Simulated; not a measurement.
A calculation on chalcopyrite ZnSiP2 returned lattice constant a 5.363 Å, lattice parameter c 10.442 Å, band gap 1.49 eV.

For reference: lattice constant a 5.399 Å (measured, 293 K, no zero-point or thermal correction; as tabulated in Martinez et al. (2015), arXiv:1506.05371); lattice parameter c 10.450 Å (measured, 293 K, not corrected to a static lattice; as tabulated in Martinez et al. (2015), arXiv:1506.05371); band gap 2.1 eV (measured, temperature not stated, not corrected to a static lattice, single crystal, optical, sources range from 2.07 to 2.30; as tabulated in Martinez et al. (2015), arXiv:1506.05371).

**Question.** Which level of theory produced these numbers?
(A) r²SCAN+rVV10
(B) PBEsol-D3(BJ)
(C) RPBE
(D) HSE06

**Answer.** A, r²SCAN+rVV10

The others give: HSE06 5.402 Å, 10.466 Å, 2.01 eV; PBEsol-D3(BJ) 5.305 Å, 10.353 Å, 1.10 eV; RPBE 5.468 Å, 10.613 Å, 1.49 eV.

Unless a cell is named, each level is at its own relaxed cell (HSE06 19.09, PBEsol-D3(BJ) 18.21, r²SCAN+rVV10 18.77, RPBE 19.83 Å³/atom).

Density-functional gaps are differences of (generalised) Kohn–Sham levels.

The program's density-functional and Hartree–Fock values are scalar-relativistic unless marked +SOC, with PAW data made under PBE.
